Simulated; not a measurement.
Black phosphorus: properties by level of theory

Reference values: band gap 0.35 eV (measured, temperature not stated, no zero-point or thermal correction; as tabulated in Das et al. (2018), arXiv:1807.05623).

```tsv
level (code)	cohesive energy (eV/atom)	band gap (eV)
revPBE	___	0.93
r²SCAN-D4	___	___
r²SCAN0	___	___
r²SCANh	3.32	___
```

Complete the blanks.


- revPBE, cohesive energy (eV/atom): 3.17
- r²SCAN-D4, cohesive energy (eV/atom): 3.52
- r²SCAN-D4, band gap (eV): 0.02
- r²SCAN0, cohesive energy (eV/atom): 3.24
- r²SCAN0, band gap (eV): 0.81
- r²SCANh, band gap (eV): 0.70

Computed values are for a static lattice.  revPBE hardly binds the layers: its relaxed cell has b = 16.4 Å, against 10.7 Å with r²SCAN-D4, so its band gap is that of nearly separate layers, not of the real bulk crystal. revPBE, r²SCANh: the cell comes from a level without a dispersion term, which matters for the spacing of layers, chains or molecules. Values are at the level's own relaxed cell, except r²SCAN0's band gap, which is at the measured cell (atoms relaxed with PBEsol). Cutoffs and k meshes differ between the levels. The program's density-functional and Hartree–Fock values are scalar-relativistic unless marked +SOC, with PAW data made under PBE.

Caveats: the cell comes from a level without a dispersion term, which matters for the spacing of layers, chains or molecules (revPBE, r²SCAN0, r²SCANh). The program's density-functional and Hartree–Fock values are scalar-relativistic unless marked +SOC, with PAW data made under PBE.

Unless a cell is named, each level is at its own relaxed cell (revPBE 32.08, r²SCAN-D4 19.69, r²SCAN0 20.50, r²SCANh 20.62 Å³/atom).

Free atoms are spin-polarised, in the lowest state found; at levels without +SOC their spin–orbit coupling is left out.
